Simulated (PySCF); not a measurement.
# C2H2B: levels of theory, part 3 of 4

Aim: for C2H2B, compare levels of theory; the runs are relaxation and vibrations and intensities.

PySCF 2.14.0; relaxation, b3lyp, aug-cc-pvtz, and further levels as typed in the inputs. Earlier steps stand in the parts before.

### 4 Relaxation: relaxation, pbe0, aug-cc-pvtz

The input, run.py:

```python
from pyscf import gto, dft
from pyscf.geomopt.geometric_solver import optimize
mol = gto.M(atom="mol.xyz", basis="aug-cc-pvtz", spin=1, verbose=4)
mf = dft.UKS(mol, xc="pbe0").density_fit().run(conv_tol=1e-9)
for i in range(6):  # look for a lower solution of the same spin
    mo, _, ok, _ = mf.stability(return_status=True)
    if ok: break
    mf.kernel(mf.make_rdm1(mo, mf.mo_occ))
print(f"converged SCF energy = {mf.e_tot:.10f}, stable: {ok}")
mf = mf.newton()  # steadier than the usual iterations for open shells
m = optimize(mf, maxsteps=60)
print("optimised structure (A):")
for k in range(m.natm): print(m.atom_symbol(k), *(f"{x:.8f}" for x in m.atom_coords(unit="A")[k]))
```

The run is started by

```sh
python run.py
```

Output:

```text
[INPUT] num. atoms = 5
[INPUT] num. electrons = 19
[INPUT] charge = 0
[INPUT] spin (= nelec alpha-beta = 2S) = 1
[INPUT] symmetry False subgroup None
[INPUT] Mole.unit = angstrom
[INPUT] Symbol           X                Y                Z      unit          X                Y                Z       unit  Magmom
[INPUT]  1 B      0.000000000000   0.000000000000   0.000000000000 AA    0.000000000000   0.000000000000   0.000000000000 Bohr   0.0
[INPUT]  2 C      1.400000000000   0.000000000000   0.000000000000 AA    2.645616574391   0.000000000000   0.000000000000 Bohr   0.0
[INPUT]  3 C      2.640000000000   0.000000000000   0.000000000000 AA    4.988876968852   0.000000000000   0.000000000000 Bohr   0.0
[INPUT]  4 H      3.700000000000   0.000000000000   0.000000000000 AA    6.991986660891   0.000000000000   0.000000000000 Bohr   0.0
[INPUT]  5 H     -0.900000000000   0.750000000000   0.000000000000 AA   -1.700753512109   1.417294593424   0.000000000000 Bohr   0.0

nuclear repulsion = 42.3689012337581
number of shells = 57
number of NR pGTOs = 224
number of NR cGTOs = 184
basis = aug-cc-pvtz
ecp = {}

******** <class 'pyscf.df.df_jk.DFUKS'> ********
method = DFUKS
initial guess = minao
damping factor = 0
level_shift factor = 0
DIIS = <class 'pyscf.scf.diis.CDIIS'>
diis_start_cycle = 1
diis_space = 8
diis_damp = 0
SCF conv_tol = 1e-09
SCF conv_tol_grad = None
SCF max_cycles = 50
direct_scf = False
number electrons alpha = 10  beta = 9
XC library pyscf.dft.libxc version 7.0.0
    S. Lehtola, C. Steigemann, M. J.T. Oliveira, and M. A.L. Marques.,  SoftwareX 7, 1–5 (2018)
XC functionals = pbe0
    C. Adamo and V. Barone.,  J. Chem. Phys. 110, 6158 (1999)
    M. Ernzerhof and G. E. Scuseria.,  J. Chem. Phys. 110, 5029 (1999)
radial grids:
    Treutler-Ahlrichs [JCP 102, 346 (1995); DOI:10.1063/1.469408] (M4) radial grids

becke partition: Becke, JCP 88, 2547 (1988); DOI:10.1063/1.454033
pruning grids: <function nwchem_prune at 0xfd75953380e0>
grids dens level: 3
symmetrized grids: False
atomic radii adjust function: <function treutler_atomic_radii_adjust at 0xfd75953387c0>
small_rho_cutoff = 0
Set gradient conv threshold to 3.16228e-05
tot grids = 61904
******** <class 'pyscf.df.df.DF'> ********
auxbasis = aug-cc-pvtz-jkfit
init E= -102.248140048858
[... the frontier-level lines of each cycle are left out ...]


cycle= 1 E= -101.971838448173  delta_E= 0.276  |g|= 0.238  |ddm|=  1.8
cycle= 2 E= -101.947044812365  delta_E= 0.0248  |g|= 0.327  |ddm|= 0.623
cycle= 3 E= -102.001048203932  delta_E= -0.054  |g|= 0.0881  |ddm|= 0.26
cycle= 4 E= -102.004906320607  delta_E= -0.00386  |g|= 0.0347  |ddm|= 0.0868
cycle= 5 E= -102.005778279862  delta_E= -0.000872  |g|= 0.00581  |ddm|= 0.054
cycle= 6 E= -102.005824724229  delta_E= -4.64e-05  |g|= 0.00223  |ddm|= 0.0124
cycle= 7 E= -102.005834870435  delta_E= -1.01e-05  |g|= 0.000651  |ddm|= 0.00946
cycle= 8 E= -102.005836350959  delta_E= -1.48e-06  |g|= 0.000353  |ddm|= 0.00195
cycle= 9 E= -102.005837036586  delta_E= -6.86e-07  |g|= 0.000169  |ddm|= 0.00165
cycle= 10 E= -102.005837217406  delta_E= -1.81e-07  |g|= 6.24e-05  |ddm|= 0.00104
cycle= 11 E= -102.005837237294  delta_E= -1.99e-08  |g|= 3.09e-05  |ddm|= 0.000304
cycle= 12 E= -102.005837240921  delta_E= -3.63e-09  |g|= 1.97e-05  |ddm|= 0.000124
cycle= 13 E= -102.005837241477  delta_E= -5.56e-10  |g|= 1.18e-05  |ddm|= 4.24e-05
Extra cycle  E= -102.005837241496  delta_E= -1.87e-11  |g|= 1.59e-05  |ddm|= 2.21e-05
converged SCF energy = -102.005837241496  <S^2> = 0.76834152  2S+1 = 2.0182582
uhf_internal: lowest eigs of H = [0.03802954 0.15662045 0.22916407]
<class 'pyscf.df.df_jk.DFUKS'> wavefunction is stable in the internal stability analysis
converged SCF energy = -102.0058372415, stable: True
Create scanner for <class 'pyscf.df.grad.uks.Gradients'>
Create scanner for <class 'pyscf.soscf.newton_ah.SecondOrderDFUKS'>

Geometry optimization cycle 1
Cartesian coordinates (Angstrom)
 Atom        New coordinates             dX        dY        dZ
   B   0.000000   0.000000   0.000000    0.000000  0.000000  0.000000
   C   1.400000   0.000000   0.000000   -0.000000  0.000000  0.000000
   C   2.640000   0.000000   0.000000    0.000000  0.000000  0.000000
   H   3.700000   0.000000   0.000000    0.000000  0.000000  0.000000
   H  -0.900000   0.750000   0.000000    0.000000  0.000000  0.000000

WARN: Mole.unit (angstrom) is changed to Bohr

New geometry
   1 B      0.000000000000   0.000000000000   0.000000000000 AA    0.000000000000   0.000000000000   0.000000000000 Bohr
   2 C      1.400000000000   0.000000000000   0.000000000000 AA    2.645616574391   0.000000000000   0.000000000000 Bohr
   3 C      2.640000000000   0.000000000000   0.000000000000 AA    4.988876968852   0.000000000000   0.000000000000 Bohr
   4 H      3.700000000000   0.000000000000   0.000000000000 AA    6.991986660891   0.000000000000   0.000000000000 Bohr
   5 H     -0.900000000000   0.750000000000   0.000000000000 AA   -1.700753512109   1.417294593424   0.000000000000 Bohr

******** <class 'pyscf.scf.hf.SecondOrderDFUKS_Scanner'> ********
method = SecondOrderDFUKS_Scanner
initial guess = minao
damping factor = 0
level_shift factor = 0
DIIS = <class 'pyscf.scf.diis.CDIIS'>
diis_start_cycle = 1
diis_space = 8
diis_damp = 0
SCF conv_tol = 1e-09
SCF conv_tol_grad = None
SCF max_cycles = 50
direct_scf = False
number electrons alpha = 10  beta = 9
XC library pyscf.dft.libxc version 7.0.0
    S. Lehtola, C. Steigemann, M. J.T. Oliveira, and M. A.L. Marques.,  SoftwareX 7, 1–5 (2018)
XC functionals = pbe0
    C. Adamo and V. Barone.,  J. Chem. Phys. 110, 6158 (1999)
    M. Ernzerhof and G. E. Scuseria.,  J. Chem. Phys. 110, 5029 (1999)
radial grids:
    Treutler-Ahlrichs [JCP 102, 346 (1995); DOI:10.1063/1.469408] (M4) radial grids

becke partition: Becke, JCP 88, 2547 (1988); DOI:10.1063/1.454033
pruning grids: <function nwchem_prune at 0xfd75953380e0>
grids dens level: 3
symmetrized grids: False
atomic radii adjust function: <function treutler_atomic_radii_adjust at 0xfd75953387c0>
small_rho_cutoff = 0
******** <class 'pyscf.df.df_jk.DFUKS'> Newton solver flags ********
SCF tol = 1e-09
conv_tol_grad = None
max. SCF cycles = 50
direct_scf = False
max_cycle_inner = 12
max_stepsize = 0.05
ah_start_tol = 1e+09
ah_level_shift = 0
ah_conv_tol = 1e-12
ah_lindep = 1e-14
ah_start_cycle = 1
ah_max_cycle = 40
ah_grad_trust_region = 2.5
kf_interval = 4
kf_trust_region = 5
canonicalization = True
Set conv_tol_grad to 3.16228e-05
tot grids = 61904
******** <class 'pyscf.df.df.DF'> ********
auxbasis = aug-cc-pvtz-jkfit
Initial guess E= -102.005837241275  |g|= 2.72479e-05
macro= 0  E= -102.005837241651  delta_E= -3.76076e-10  |g|= 2.72479e-05  1 KF 3 JK
Canonicalize SCF orbitals
macro X = 1  E=-102.005837241651  |g|= 2.72479e-05  total 2 KF 5 JK
converged SCF energy = -102.005837241651  <S^2> = 0.76834068  2S+1 = 2.0182574

******** <class 'pyscf.grad.rhf.Gradients_Scanner'> for <class 'pyscf.scf.hf.SecondOrderDFUKS_Scanner'> ********
unit = Eh/Bohr
grid_response = False
--------------- SecondOrderDFUKS_Scanner gradients ---------------
         x                y                z
0 B     0.0276919697     0.0011134685    -0.0000000000
1 C    -0.0596918592    -0.0029530964     0.0000000000
2 C     0.0313378360     0.0017092185    -0.0000000000
3 H    -0.0042033184     0.0007361119     0.0000000000
4 H     0.0048643480    -0.0006048351    -0.0000000000
----------------------------------------------
cycle 1: E = -102.005837242  dE = -102.006  norm(grad) = 0.0732608

Geometry optimization cycle 2
Cartesian coordinates (Angstrom)
 Atom        New coordinates             dX        dY        dZ
   B  -0.009100   0.016225   0.000000   -0.009100  0.016225  0.000000
   C   1.428612   0.028418   0.000000    0.028612  0.028418  0.000000
   C   2.651863   0.003525  -0.000000    0.011863  0.003525 -0.000000
   H   3.717170  -0.027984   0.000000    0.017170 -0.027984  0.000000
   H  -0.948491   0.729770   0.000000   -0.048491 -0.020230  0.000000
New geometry
[... 438 lines left out ...]
direct_scf = False
number electrons alpha = 10  beta = 9
XC library pyscf.dft.libxc version 7.0.0
    S. Lehtola, C. Steigemann, M. J.T. Oliveira, and M. A.L. Marques.,  SoftwareX 7, 1–5 (2018)
XC functionals = pbe0
    C. Adamo and V. Barone.,  J. Chem. Phys. 110, 6158 (1999)
    M. Ernzerhof and G. E. Scuseria.,  J. Chem. Phys. 110, 5029 (1999)
radial grids:
    Treutler-Ahlrichs [JCP 102, 346 (1995); DOI:10.1063/1.469408] (M4) radial grids

becke partition: Becke, JCP 88, 2547 (1988); DOI:10.1063/1.454033
pruning grids: <function nwchem_prune at 0xfd75953380e0>
grids dens level: 3
symmetrized grids: False
atomic radii adjust function: <function treutler_atomic_radii_adjust at 0xfd75953387c0>
small_rho_cutoff = 0
******** <class 'pyscf.df.df_jk.DFUKS'> Newton solver flags ********
SCF tol = 1e-09
conv_tol_grad = None
max. SCF cycles = 50
direct_scf = False
max_cycle_inner = 12
max_stepsize = 0.05
ah_start_tol = 1e+09
ah_level_shift = 0
ah_conv_tol = 1e-12
ah_lindep = 1e-14
ah_start_cycle = 1
ah_max_cycle = 40
ah_grad_trust_region = 2.5
kf_interval = 4
kf_trust_region = 5
canonicalization = True
Set conv_tol_grad to 3.16228e-05
tot grids = 61904
******** <class 'pyscf.df.df.DF'> ********
auxbasis = aug-cc-pvtz-jkfit
Initial guess E= -102.008139757411  |g|= 0.000556594
macro= 0  E= -102.008140059772  delta_E= -3.02361e-07  |g|= 9.08388e-05  2 KF 8 JK
macro= 1  E= -102.008140059772  delta_E= -8.52651e-14  |g|= 5.69584e-06  1 KF 2 JK
Canonicalize SCF orbitals
macro X = 2  E=-102.008140059772  |g|= 5.69584e-06  total 4 KF 13 JK
converged SCF energy = -102.008140059772  <S^2> = 0.7652498  2S+1 = 2.0151921

******** <class 'pyscf.grad.rhf.Gradients_Scanner'> for <class 'pyscf.scf.hf.SecondOrderDFUKS_Scanner'> ********
unit = Eh/Bohr
grid_response = False
--------------- SecondOrderDFUKS_Scanner gradients ---------------
         x                y                z
0 B     0.0003660538    -0.0000985438    -0.0000000000
1 C    -0.0006517339     0.0000206515     0.0000000000
2 C     0.0002671338     0.0001857908    -0.0000000000
3 H     0.0000016672    -0.0001409586     0.0000000000
4 H     0.0000162970     0.0000331585     0.0000000000
----------------------------------------------
cycle 7: E = -102.00814006  dE = -2.22413e-06  norm(grad) = 0.00083427

Geometry optimization cycle 8
Cartesian coordinates (Angstrom)
 Atom        New coordinates             dX        dY        dZ
   B  -0.010765   0.008970  -0.000000   -0.000531 -0.000721  0.000000
   C   1.434721   0.067440   0.000000   -0.000202 -0.001660  0.000000
   C   2.654185   0.004810   0.000000   -0.000348 -0.002777 -0.000000
   H   3.717844  -0.047799   0.000000   -0.000031  0.003434 -0.000000
   H  -0.955551   0.716538  -0.000000    0.001213  0.001717  0.000000
New geometry
   1 B     -0.010765031797   0.008970398159  -0.000000000000 AA   -0.020342961819   0.016951595748  -0.000000000000 Bohr
   2 C      1.434721362989   0.067440008090   0.000000000000 AA    2.711230441112   0.127443145128   0.000000000000 Bohr
   3 C      2.654184938019   0.004810153020   0.000000000000 AA    5.015682616802   0.009089871824   0.000000000000 Bohr
   4 H      3.717843502203  -0.047798690583   0.000000000000 AA    7.025705993158  -0.090326434314   0.000000000000 Bohr
   5 H     -0.955550536357   0.716538440219  -0.000000000000 AA   -1.805728811896   1.354061409737  -0.000000000000 Bohr

******** <class 'pyscf.scf.hf.SecondOrderDFUKS_Scanner'> ********
method = SecondOrderDFUKS_Scanner
initial guess = minao
damping factor = 0
level_shift factor = 0
DIIS = <class 'pyscf.scf.diis.CDIIS'>
diis_start_cycle = 1
diis_space = 8
diis_damp = 0
SCF conv_tol = 1e-09
SCF conv_tol_grad = None
SCF max_cycles = 50
direct_scf = False
number electrons alpha = 10  beta = 9
XC library pyscf.dft.libxc version 7.0.0
    S. Lehtola, C. Steigemann, M. J.T. Oliveira, and M. A.L. Marques.,  SoftwareX 7, 1–5 (2018)
XC functionals = pbe0
    C. Adamo and V. Barone.,  J. Chem. Phys. 110, 6158 (1999)
    M. Ernzerhof and G. E. Scuseria.,  J. Chem. Phys. 110, 5029 (1999)
radial grids:
    Treutler-Ahlrichs [JCP 102, 346 (1995); DOI:10.1063/1.469408] (M4) radial grids

becke partition: Becke, JCP 88, 2547 (1988); DOI:10.1063/1.454033
pruning grids: <function nwchem_prune at 0xfd75953380e0>
grids dens level: 3
symmetrized grids: False
atomic radii adjust function: <function treutler_atomic_radii_adjust at 0xfd75953387c0>
small_rho_cutoff = 0
******** <class 'pyscf.df.df_jk.DFUKS'> Newton solver flags ********
SCF tol = 1e-09
conv_tol_grad = None
max. SCF cycles = 50
direct_scf = False
max_cycle_inner = 12
max_stepsize = 0.05
ah_start_tol = 1e+09
ah_level_shift = 0
ah_conv_tol = 1e-12
ah_lindep = 1e-14
ah_start_cycle = 1
ah_max_cycle = 40
ah_grad_trust_region = 2.5
kf_interval = 4
kf_trust_region = 5
canonicalization = True
Set conv_tol_grad to 3.16228e-05
tot grids = 61904
******** <class 'pyscf.df.df.DF'> ********
auxbasis = aug-cc-pvtz-jkfit
Initial guess E= -102.00814106459  |g|= 0.000540893
macro= 0  E= -102.008141341732  delta_E= -2.77142e-07  |g|= 9.27236e-05  2 KF 8 JK
macro= 1  E= -102.008141341732  delta_E= -5.68434e-14  |g|= 7.10296e-06  1 KF 2 JK
Canonicalize SCF orbitals
macro X = 2  E=-102.008141341732  |g|= 7.10296e-06  total 4 KF 13 JK
converged SCF energy = -102.008141341732  <S^2> = 0.76521467  2S+1 = 2.0151572

******** <class 'pyscf.grad.rhf.Gradients_Scanner'> for <class 'pyscf.scf.hf.SecondOrderDFUKS_Scanner'> ********
unit = Eh/Bohr
grid_response = False
--------------- SecondOrderDFUKS_Scanner gradients ---------------
         x                y                z
0 B     0.0002669877    -0.0001045971    -0.0000000000
1 C    -0.0004760820     0.0000426110    -0.0000000000
2 C     0.0001816347     0.0000547336     0.0000000000
3 H     0.0000052183    -0.0000466497     0.0000000000
4 H     0.0000217232     0.0000540180    -0.0000000000
----------------------------------------------
cycle 8: E = -102.008141342  dE = -1.28196e-06  norm(grad) = 0.000593526

Geometry optimization cycle 9
Cartesian coordinates (Angstrom)
 Atom        New coordinates             dX        dY        dZ
   B  -0.010987   0.009087  -0.000000   -0.000222  0.000117  0.000000
   C   1.434865   0.066789   0.000000    0.000143 -0.000651  0.000000
   C   2.654204   0.003721   0.000000    0.000019 -0.001089 -0.000000
   H   3.717965  -0.046567   0.000000    0.000121  0.001232 -0.000000
   H  -0.955550   0.716921  -0.000000    0.000000  0.000383  0.000000
New geometry
   1 B     -0.010986568176   0.009086941123  -0.000000000000 AA   -0.020761604901   0.017171830033  -0.000000000000 Bohr
   2 C      1.434864640398   0.066789030682   0.000000000000 AA    2.711501196175   0.126212976115   0.000000000000 Bohr
   3 C      2.654203642697   0.003721007898   0.000000000000 AA    5.015717963520   0.007031685834   0.000000000000 Bohr
   4 H      3.717964525890  -0.046566873501   0.000000000000 AA    7.025934694780  -0.087998637395   0.000000000000 Bohr
   5 H     -0.955550343120   0.716921196206  -0.000000000000 AA   -1.805728446731   1.354784713725  -0.000000000000 Bohr

******** <class 'pyscf.scf.hf.SecondOrderDFUKS_Scanner'> ********
method = SecondOrderDFUKS_Scanner
initial guess = minao
damping factor = 0
level_shift factor = 0
DIIS = <class 'pyscf.scf.diis.CDIIS'>
diis_start_cycle = 1
diis_space = 8
diis_damp = 0
SCF conv_tol = 1e-09
SCF conv_tol_grad = None
SCF max_cycles = 50
direct_scf = False
number electrons alpha = 10  beta = 9
XC library pyscf.dft.libxc version 7.0.0
    S. Lehtola, C. Steigemann, M. J.T. Oliveira, and M. A.L. Marques.,  SoftwareX 7, 1–5 (2018)
XC functionals = pbe0
    C. Adamo and V. Barone.,  J. Chem. Phys. 110, 6158 (1999)
    M. Ernzerhof and G. E. Scuseria.,  J. Chem. Phys. 110, 5029 (1999)
radial grids:
    Treutler-Ahlrichs [JCP 102, 346 (1995); DOI:10.1063/1.469408] (M4) radial grids

becke partition: Becke, JCP 88, 2547 (1988); DOI:10.1063/1.454033
pruning grids: <function nwchem_prune at 0xfd75953380e0>
grids dens level: 3
symmetrized grids: False
atomic radii adjust function: <function treutler_atomic_radii_adjust at 0xfd75953387c0>
small_rho_cutoff = 0
******** <class 'pyscf.df.df_jk.DFUKS'> Newton solver flags ********
SCF tol = 1e-09
conv_tol_grad = None
max. SCF cycles = 50
direct_scf = False
max_cycle_inner = 12
max_stepsize = 0.05
ah_start_tol = 1e+09
ah_level_shift = 0
ah_conv_tol = 1e-12
ah_lindep = 1e-14
ah_start_cycle = 1
ah_max_cycle = 40
ah_grad_trust_region = 2.5
kf_interval = 4
kf_trust_region = 5
canonicalization = True
Set conv_tol_grad to 3.16228e-05
tot grids = 61904
******** <class 'pyscf.df.df.DF'> ********
auxbasis = aug-cc-pvtz-jkfit
Initial guess E= -102.00814159801  |g|= 0.000227403
macro= 0  E= -102.008141642152  delta_E= -4.41418e-08  |g|= 3.88699e-05  2 KF 7 JK
macro= 1  E= -102.008141642152  delta_E= 8.52651e-14  |g|= 7.25986e-06  1 KF 2 JK
Canonicalize SCF orbitals
macro X = 2  E=-102.008141642152  |g|= 7.25986e-06  total 4 KF 12 JK
converged SCF energy = -102.008141642152  <S^2> = 0.7651964  2S+1 = 2.0151391

******** <class 'pyscf.grad.rhf.Gradients_Scanner'> for <class 'pyscf.scf.hf.SecondOrderDFUKS_Scanner'> ********
unit = Eh/Bohr
grid_response = False
--------------- SecondOrderDFUKS_Scanner gradients ---------------
         x                y                z
0 B     0.0000505642    -0.0000502322     0.0000000000
1 C    -0.0001054009     0.0000079716    -0.0000000000
2 C     0.0000388124     0.0000194687    -0.0000000000
3 H     0.0000025315    -0.0000091585     0.0000000000
4 H     0.0000129918     0.0000320534    -0.0000000000
----------------------------------------------
cycle 9: E = -102.008141642  dE = -3.0042e-07  norm(grad) = 0.000139373
optimised structure (A):
B -0.01098657 0.00908694 -0.00000000
C 1.43486464 0.06678903 0.00000000
C 2.65420364 0.00372101 0.00000000
H 3.71796453 -0.04656687 0.00000000
H -0.95555034 0.71692120 -0.00000000
```

It took 4.5 min on 4 threads of Arm Neoverse N1, shared host.

(Continued in part 4 of 4.)
